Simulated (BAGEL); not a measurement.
# C4H8 (cis-2-butene) at HF/3-21G (density fitting with cc-pvqz-jkfit)

Aim: the energy change on altering one bond length of C4H8 (cis-2-butene) at HF/3-21G (density fitting with cc-pvqz-jkfit), from 2 runs. 

The results are computed with BAGEL 1.2.2.

**Experimental background.**

NIST CCCBDB quotes, for the gas: dipole moment 0.26 D.

The results are compared with them further down.

**1. Starting point**

C4H8 has 12 atoms, charge 0, and is taken as a singlet. SMILES: `C/C=C\C`. Geometry: relaxed at PBE0-D4/def2-TZVP.

Bond lengths: C1–C2 1.491 Å, C2–C3 1.330 Å, C3–C4 1.491 Å, C1–H5 1.095 Å, C1–H6 1.095 Å, C1–H7 1.090 Å, C2–H8 1.088 Å, C3–H9 1.088 Å, C4–H10 1.095 Å, C4–H11 1.090 Å, C4–H12 1.095 Å. Some angles: C1–C2–C3 127.6°, C2–C3–C4 127.6°, C1–C2–H8 115.2°, C3–C2–H8 117.2°, C2–C1–H5 110.7°, C2–C1–H6 110.7°, C2–C1–H7 112.9°, C2–C3–H9 117.2°, C4–C3–H9 115.2°, C3–C4–H10 110.7°.

**2. The energy at HF/3-21G (density fitting with cc-pvqz-jkfit)**

input.json reads:

```json
{ "bagel": [

{
  "title": "molecule",
  "basis": "3-21g",
  "df_basis": "cc-pvqz-jkfit",
  "angstrom": true,
  "geometry": [
    { "atom": "C", "xyz": [      -1.021990,       1.259800,      -0.102080 ] },
    { "atom": "C", "xyz": [      -0.674530,       0.097590,       0.764880 ] },
    { "atom": "C", "xyz": [       0.275700,      -0.810920,       0.562050 ] },
    { "atom": "C", "xyz": [       1.227960,      -0.891580,      -0.582400 ] },
    { "atom": "H", "xyz": [      -2.064420,       1.199680,      -0.431230 ] },
    { "atom": "H", "xyz": [      -0.924520,       2.199130,       0.451770 ] },
    { "atom": "H", "xyz": [      -0.394570,       1.329310,      -0.990670 ] },
    { "atom": "H", "xyz": [      -1.277230,      -0.006670,       1.664540 ] },
    { "atom": "H", "xyz": [       0.382190,      -1.593540,       1.310170 ] },
    { "atom": "H", "xyz": [       1.119850,      -1.844880,      -1.109860 ] },
    { "atom": "H", "xyz": [       1.088360,      -0.090460,      -1.308280 ] },
    { "atom": "H", "xyz": [       2.263210,      -0.847470,      -0.228900 ] }
  ]
},

{
  "title": "hf"
},

{
  "title": "print",
  "file": "orbitals.molden",
  "orbitals": true
}

]}
```

On the command line:

```bash
BAGEL_NUM_THREADS=1 BAGEL input.json > input.out
```

What it wrote:

```text
* using 1 threads per process

  ===============================================================
  ===============================================================

  *** Geometry ***

  { "atom" : "C", "xyz" : [     -1.931281,      2.380677,     -0.192903 ] },
  { "atom" : "C", "xyz" : [     -1.274677,      0.184418,      1.445414 ] },
  { "atom" : "C", "xyz" : [      0.520997,     -1.532417,      1.062121 ] },
  { "atom" : "C", "xyz" : [      2.320508,     -1.684842,     -1.100576 ] },
  { "atom" : "H", "xyz" : [     -3.901188,      2.267067,     -0.814907 ] },
  { "atom" : "H", "xyz" : [     -1.747090,      4.155753,      0.853722 ] },
  { "atom" : "H", "xyz" : [     -0.745629,      2.512032,     -1.872095 ] },
  { "atom" : "H", "xyz" : [     -2.413615,     -0.012604,      3.145525 ] },
  { "atom" : "H", "xyz" : [      0.722234,     -3.011354,      2.475862 ] },
  { "atom" : "H", "xyz" : [      2.116210,     -3.486318,     -2.097331 ] },
  { "atom" : "H", "xyz" : [      2.056702,     -0.170945,     -2.472291 ] },
  { "atom" : "H", "xyz" : [      4.276847,     -1.601486,     -0.432558 ] },

  Number of auxiliary basis functions:      832

  Since a DF basis is specified, we compute 2- and 3-index integrals:
    o Being stored without compression. Storage requirement is 0.018 GB

  Number of basis functions:       52
  Number of electrons      :       32

    * METHOD: MOLECULE                             0.70

  *** RHF ***

  === Nuclear Repulsion ===
   117.9967491280

      * DIIS with orbital gradients will be used.

  === RHF iteration (3-21g) ===
      0       -155.16412044          0.01839967           0.06
      1       -155.23600477          0.00456405           0.06
      2       -155.24224602          0.00158867           0.06
      3       -155.24286568          0.00010678           0.06
      4       -155.24287240          0.00002266           0.06
      5       -155.24287256          0.00000648           0.06
      6       -155.24287258          0.00000172           0.06
      7       -155.24287258          0.00000014           0.06
      8       -155.24287258          0.00000004           0.06
      9       -155.24287258          0.00000001           0.06
     10       -155.24287258          0.00000000           0.06
    * SCF iteration converged.

    * Permanent dipole moment:
           (   -0.016548,    -0.029819,     0.056045) a.u.

    * METHOD: HF                                   0.83

    * METHOD: PRINT                                0.01

  ===============================================================
```

Wall time 1.7 s (1 thread of Arm Neoverse V1, shared host); peak memory 0.11 GiB.

**3. The distorted shape, same level**

calc.json reads:

```json
{ "bagel" : [

{
  "title" : "molecule",
  "basis" : "3-21g",
  "df_basis" : "cc-pvqz-jkfit",
  "angstrom" : "true",
  "geometry" : [
    { "atom" : "C", "xyz" : [   -1.005771,    1.402821,   -0.022947 ] },
    { "atom" : "C", "xyz" : [   -0.658311,    0.240611,    0.844013 ] },
    { "atom" : "C", "xyz" : [    0.291919,   -0.667899,    0.641183 ] },
    { "atom" : "C", "xyz" : [    1.244179,   -0.748559,   -0.503267 ] },
    { "atom" : "H", "xyz" : [   -2.048201,    1.342701,   -0.352097 ] },
    { "atom" : "H", "xyz" : [   -0.908301,    2.342151,    0.530903 ] },
    { "atom" : "H", "xyz" : [   -0.378351,    1.472331,   -0.911537 ] },
    { "atom" : "H", "xyz" : [   -1.261011,    0.136351,    1.743673 ] },
    { "atom" : "H", "xyz" : [    0.398409,   -1.450519,    1.389303 ] },
    { "atom" : "H", "xyz" : [    1.119850,   -1.844880,   -1.109860 ] },
    { "atom" : "H", "xyz" : [    1.104579,    0.052561,   -1.229147 ] },
    { "atom" : "H", "xyz" : [    2.279429,   -0.704449,   -0.149767 ] }
  ]
},
{
  "title" : "hf"
},
{
  "title" : "print",
  "file" : "orbitals.molden",
  "orbitals" : "true"
}

]}
```

On the command line:

```bash
BAGEL_NUM_THREADS=1 BAGEL calc.json > calc.out
```

What it wrote:

```text
* using 1 threads per process

  ===============================================================
  ===============================================================

  *** Geometry ***

  { "atom" : "C", "xyz" : [     -1.900632,      2.650947,     -0.043364 ] },
  { "atom" : "C", "xyz" : [     -1.244027,      0.454689,      1.594953 ] },
  { "atom" : "C", "xyz" : [      0.551647,     -1.262146,      1.211660 ] },
  { "atom" : "C", "xyz" : [      2.351158,     -1.414571,     -0.951037 ] },
  { "atom" : "H", "xyz" : [     -3.870539,      2.537337,     -0.665367 ] },
  { "atom" : "H", "xyz" : [     -1.716440,      4.426024,      1.003261 ] },
  { "atom" : "H", "xyz" : [     -0.714980,      2.782302,     -1.722555 ] },
  { "atom" : "H", "xyz" : [     -2.382965,      0.257666,      3.295064 ] },
  { "atom" : "H", "xyz" : [      0.752884,     -2.741084,      2.625402 ] },
  { "atom" : "H", "xyz" : [      2.116210,     -3.486318,     -2.097331 ] },
  { "atom" : "H", "xyz" : [      2.087352,      0.099326,     -2.322751 ] },
  { "atom" : "H", "xyz" : [      4.307497,     -1.331216,     -0.283019 ] },

  Number of auxiliary basis functions:      832

  Since a DF basis is specified, we compute 2- and 3-index integrals:
    o Being stored without compression. Storage requirement is 0.018 GB

  Number of basis functions:       52
  Number of electrons      :       32

    * METHOD: MOLECULE                             0.70

  *** RHF ***

  === Nuclear Repulsion ===
   117.4093945213

      * DIIS with orbital gradients will be used.

  === RHF iteration (3-21g) ===
      0       -155.15077584          0.01822882           0.06
      1       -155.22188023          0.00460642           0.06
      2       -155.22823237          0.00163720           0.06
      3       -155.22888754          0.00011112           0.06
      4       -155.22889430          0.00002991           0.06
      5       -155.22889455          0.00000694           0.06
      6       -155.22889457          0.00000195           0.06
      7       -155.22889458          0.00000086           0.06
      8       -155.22889458          0.00000015           0.06
      9       -155.22889458          0.00000006           0.06
     10       -155.22889458          0.00000002           0.06
     11       -155.22889458          0.00000001           0.06
    * SCF iteration converged.

    * Permanent dipole moment:
           (   -0.007634,    -0.088297,     0.018752) a.u.

    * METHOD: HF                                   0.88

    * METHOD: PRINT                                0.01

  ===============================================================
```

Run time: 1.7 s. Hardware: 1 thread of Arm Neoverse V1, shared host; peak memory 0.11 GiB.

**4. Results**

At HF/3-21G (density fitting with cc-pvqz-jkfit):

| quantity | value |
| --- | --- |
| first shape: total energy | -155.24287 Eh |
| first shape: dipole moment | 0.17 D |
| first shape: HOMO energy | -9.26 eV |
| first shape: LUMO energy | 5.39 eV |
| first shape: HOMO–LUMO gap | 14.65 eV |
| distorted shape: total energy | -155.22889 Eh |
| distorted shape: dipole moment | 0.23 D |
| distorted shape: HOMO energy | -9.24 eV |
| distorted shape: LUMO energy | 5.21 eV |
| distorted shape: HOMO–LUMO gap | 14.45 eV |
| energy change with the C4–H10 bond stretched from 1.095 to 1.259 Å | 0.380 eV |

What this shows: With the C4–H10 bond stretched from 1.095 to 1.259 Å the energy rises by 0.38 eV (8.8 kcal/mol). The first shape isn't relaxed at this level, so the change isn't measured from a minimum. The measured dipole moment is 0.26 D (NIST CCCBDB); the computed value is 0.09 D (36 %) too low.
